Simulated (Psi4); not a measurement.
**C2H3N (SMILES CC#N) at CAM-B3LYP/def2-TZVP**

Aim: the energy change on altering one bond length of C2H3N at CAM-B3LYP/def2-TZVP, from 2 runs. 

The results are computed with Psi4 1.11.

**Measured values to compare with.**

NIST CCCBDB quotes, for the gas: dipole moment 3.92 D.

The runs below are set against these values where they give the same quantity.

## (1) Starting point

The species is C2H3N (6 atoms), meant as a singlet with charge 0. As SMILES, `CC#N`. The coordinates come from a PBE0-D4/def2-TZVP relaxation.

Bond lengths: C1–C2 1.449 Å, C2–N3 1.149 Å, C1–H4 1.091 Å, C1–H5 1.091 Å, C1–H6 1.091 Å. Angles: C1–C2–N3 180.0°, C2–C1–H4 110.1°, C2–C1–H5 110.1°, C2–C1–H6 110.1°, H4–C1–H5 108.8°, H4–C1–H6 108.8°, H5–C1–H6 108.8°.

## (2) Energy and forces at CAM-B3LYP/def2-TZVP

File input.in:

```
memory 2.2 GB

molecule mol {
  0 1
  C     -0.280940     0.335300    -0.214270
  C      0.554920    -0.662210     0.423280
  N      1.217610    -1.453160     0.928690
  H      0.116120     0.582760    -1.199830
  H     -1.297020    -0.044950    -0.329220
  H     -0.310690     1.242250     0.391350
  symmetry c1
}

set puream true
set e_convergence 1e-09
set d_convergence 1e-08
set scf_type pk
set dft_radial_points 99
set dft_spherical_points 590

gradient('cam-b3lyp/def2-TZVP')
print_variables()
```

The run is started by

```sh
$ psi4 -i input.in -o input.out -n 1
```

input.out, cut to the lines that bear on the results:

```text
[...]
  Running in c1 symmetry.
[...]
  Nuclear repulsion =   58.755196754850189
[...]
  Multiplicity = 1
[...]
  Nalpha       = 11
  Nbeta        = 11
[...]
    Number of basis functions: 111
[...]
   @RKS iter   1:  -132.53560962797755   -6.03396e-01   6.04527e-03 DIIS/ADIIS
[...]
   @RKS iter  10:  -132.73642237148889   -5.03064e-12   3.80676e-09 DIIS
[...]
    Orbital Energies [Eh]
    ---------------------
    Doubly Occupied:
       1A    -14.388647     2A    -10.299913     3A    -10.289503
       4A     -0.994359     5A     -0.864928     6A     -0.592032
       7A     -0.540520     8A     -0.540519     9A     -0.437635
      10A     -0.401342    11A     -0.401341
[...]
  @RKS Final Energy:  -132.73642237148889
   => Energetics <=
    Nuclear Repulsion Energy =             58.7551967548501892
    One-Electron Energy =                -294.1779635366141292
    Two-Electron Energy =                 116.3059167737125961
    DFT Exchange-Correlation Energy =     -13.6195723634375607
    Empirical Dispersion Energy =           0.0000000000000000
    VV10 Nonlocal Energy =                  0.0000000000000000
    Total Energy =                       -132.7364223714888851
[...]
 Multipole Moments:
 ------------------------------------------------------------------------------------
     Multipole            Electronic (a.u.)      Nuclear  (a.u.)        Total (a.u.)
 ------------------------------------------------------------------------------------
 L = 1.  Multiply by 2.5417464519 to convert [e a0] to [Debye]
 Dipole X            :          1.7740610           -2.6916652           -0.9176042
 Dipole Y            :         -2.1171258            3.2122445            1.0951187
 Dipole Z            :          1.3531747           -2.0530444           -0.6998696
 Magnitude           :                                                    1.5909430
[...]
  -Total Gradient:
     Atom            X                  Y                   Z
    ------   -----------------  -----------------  -----------------
       1        0.002127546426    -0.002534672999     0.001624984570
       2       -0.008893967653     0.010615452730    -0.006782810938
       3        0.007488944760    -0.008941228402     0.005709955266
       4        0.000558072659     0.000272125214    -0.001250450696
       5       -0.001279884400    -0.000545077781    -0.000117662611
       6       -0.000000594676     0.001133396011     0.000815965301
[...]
```

Wall time 26 s (1 thread of Intel Xeon 6975P-C (Granite Rapids), shared host); peak memory 0.97 GiB.

## (3) The distorted shape: the energy at CAM-B3LYP/def2-TZVP

File calc.inp:

```
memory 2200 MB

molecule molecule1 {
  0 1
  C     -1.32068612     1.57615064    -1.00731851
  C      1.04864682    -1.25139554     0.79988327
  N      2.30094943    -2.74607442     1.75496975
  H     -0.57035147     2.04378227    -2.86975699
  H     -3.24079905     0.85758228    -1.22454253
  H     -1.37690548     3.29003775     0.13713742
  units au
  symmetry c1
}

set {
  basis                def2-TZVP
  puream               true
  e_convergence        1e-09
  d_convergence        1e-08
  scf_type             pk
  dft_radial_points    99
  dft_spherical_points 590
}

result, w = energy('cam-b3lyp', return_wfn=True)
oeprop(w, 'WIBERG_LOWDIN_INDICES', 'MAYER_INDICES', 'DIPOLE', title='CAM-B3LYP')
print_variables()
```

The run is started by

```sh
$ psi4 calc.inp calc.out -n 1
```

calc.out, cut to the lines that bear on the results:

```text
[...]
  Running in c1 symmetry.
[...]
  Nuclear repulsion =   50.784985510263198
[...]
  Multiplicity = 1
[...]
  Nalpha       = 11
  Nbeta        = 11
[...]
    Number of basis functions: 111
[...]
   @RKS iter   1:  -132.42955994722672   -1.00083e+00   6.12897e-03 DIIS/ADIIS
[...]
   @RKS iter  11:  -132.62427315791254   -7.13385e-12   2.96921e-09 DIIS
[...]
    Orbital Energies [Eh]
    ---------------------
    Doubly Occupied:
       1A    -14.382699     2A    -10.363232     3A    -10.295447
       4A     -0.979055     5A     -0.828706     6A     -0.535918
       7A     -0.535917     8A     -0.507869     9A     -0.414620
      10A     -0.404114    11A     -0.404114
[...]
  @RKS Final Energy:  -132.62427315791254
   => Energetics <=
    Nuclear Repulsion Energy =             50.7849855102631977
    One-Electron Energy =                -278.3023870900103702
    Two-Electron Energy =                 108.3724745820129129
    DFT Exchange-Correlation Energy =     -13.4793461601782738
    Empirical Dispersion Energy =           0.0000000000000000
    VV10 Nonlocal Energy =                  0.0000000000000000
    Total Energy =                       -132.6242731579125405
[...]
 Multipole Moments:
 ------------------------------------------------------------------------------------
     Multipole            Electronic (a.u.)      Nuclear  (a.u.)        Total (a.u.)
 ------------------------------------------------------------------------------------
 L = 1.  Multiply by 2.5417464519 to convert [e a0] to [Debye]
 Dipole X            :          2.1767734           -3.4370971           -1.2603237
 Dipole Y            :         -2.5977328            4.1018375            1.5041048
 Dipole Z            :          1.6603351           -2.6216200           -0.9612848
 Magnitude           :                                                    2.1851351
[...]
```

Wall time 17 s (1 thread of Intel Xeon 6975P-C (Granite Rapids), shared host); peak memory 0.95 GiB.

## (4) Results

Level: CAM-B3LYP/def2-TZVP.

| quantity | value |
| --- | --- |
| first shape: total energy | -132.73642 Eh |
| first shape: dipole moment | 4.04 D |
| first shape: HOMO energy | -10.92 eV |
| first shape: LUMO energy | 1.56 eV |
| first shape: HOMO–LUMO gap | 12.48 eV |
| first shape: largest force on an atom | 0.793 eV/Å |
| distorted shape: total energy | -132.62427 Eh |
| distorted shape: dipole moment | 5.55 D |
| distorted shape: HOMO energy | -11.00 eV |
| distorted shape: LUMO energy | -1.69 eV |
| distorted shape: HOMO–LUMO gap | 9.31 eV |
| energy change with the C1–C2 bond stretched from 1.449 to 2.174 Å | 3.052 eV |

With the C1–C2 bond stretched from 1.449 to 2.174 Å the energy rises by 3.05 eV (294 kJ/mol). The first shape isn't relaxed at this level, so the change isn't measured from a minimum. The largest force (first shape) is 0.79 eV/Å: the shape isn't a stationary point for this species at this level. The measured dipole moment is 3.92 D (NIST CCCBDB); the computed value is 0.12 D (3 %) too high.
